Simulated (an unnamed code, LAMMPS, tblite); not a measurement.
Bulk modulus of cubic perovskite KTaO3: levels of theory against measurement

Reference value: 220 GPa (measured, temperature not stated, not corrected to a static lattice; as tabulated in Tinte et al. (1998), arXiv:cond-mat/9809379).

```json
[
 {"level (code)": "ionic model exner1995 (shell model, LAMMPS)", "value (GPa)": "222", "cell (Å³/atom)": "12.29"},
 {"level (code)": "IPEA1-xTB (tblite)", "value (GPa)": "…", "cell (Å³/atom)": "11.82"},
 {"level (code)": "LDA (unnamed code)", "value (GPa)": "218", "cell (Å³/atom)": "12.35"},
 {"level (code)": "PBE (unnamed code)", "value (GPa)": "188", "cell (Å³/atom)": "13.04"},
 {"level (code)": "PBE+SOC (unnamed code)", "value (GPa)": "188", "cell (Å³/atom)": "13.02"},
 {"level (code)": "PBEsol+SOC (unnamed code)", "value (GPa)": "…", "cell (Å³/atom)": "12.65"},
 {"level (code)": "r²SCAN+SOC (unnamed code)", "value (GPa)": "209", "cell (Å³/atom)": "12.69"},
 {"level (code)": "PBE0 (unnamed code)", "value (GPa)": "213", "cell (Å³/atom)": "12.66"},
 {"level (code)": "Hartree–Fock (unnamed code)", "value (GPa)": "…", "cell (Å³/atom)": "12.72"}
]
```

### Question
Fill in the missing entries.

### Answer

- IPEA1-xTB (tblite), value (GPa): 122
- PBEsol+SOC (unnamed code), value (GPa): 203
- Hartree–Fock (unnamed code), value (GPa): 233

Differences against the reference: ionic model exner1995 +0.9 %, IPEA1-xTB -45 %, LDA -0.9 %, PBE -14.5 %, PBE+SOC -14.5 %, PBEsol+SOC -7.7 %, r²SCAN+SOC -5.0 %, PBE0 -3.2 %, Hartree–Fock +5.9 %.

Leaving aside ionic model exner1995, IPEA1-xTB, which can be fitted to such values or carry a doubt: The reference's temperature isn't stated, so close values are not ranked against it.

The reference has no zero-point or thermal correction, while the calculations are for a static lattice, so the differences are not the levels' errors alone. A static lattice is as a rule stiffer than a warm one, by over a tenth in soft solids.  Density-functional levels without +SOC have no spin–orbit coupling. Ionic model exner1995, IPEA1-xTB, LDA, PBE, PBE+SOC, PBEsol+SOC, r²SCAN+SOC, PBE0, Hartree–Fock: the relaxation could not lower the start's symmetry, so the cell can be a saddle point above a distorted one. IPEA1-xTB: this parameter set was refitted to ionisation energies, not structures. IPEA1-xTB: the run uses a supercell at the zone centre in place of a k mesh. Each level is taken at its own relaxed cell. Cutoffs and k meshes differ between the levels. The unnamed code's density-functional and Hartree–Fock values are scalar-relativistic unless marked +SOC, with PAW data made under PBE.

Empirical potentials (ionic model exner1995) are fitted to chosen data, which need not cover the solid at hand: agreement can be built in, and what lay outside the fit can be far off.

Differences are worked out from the printed values.
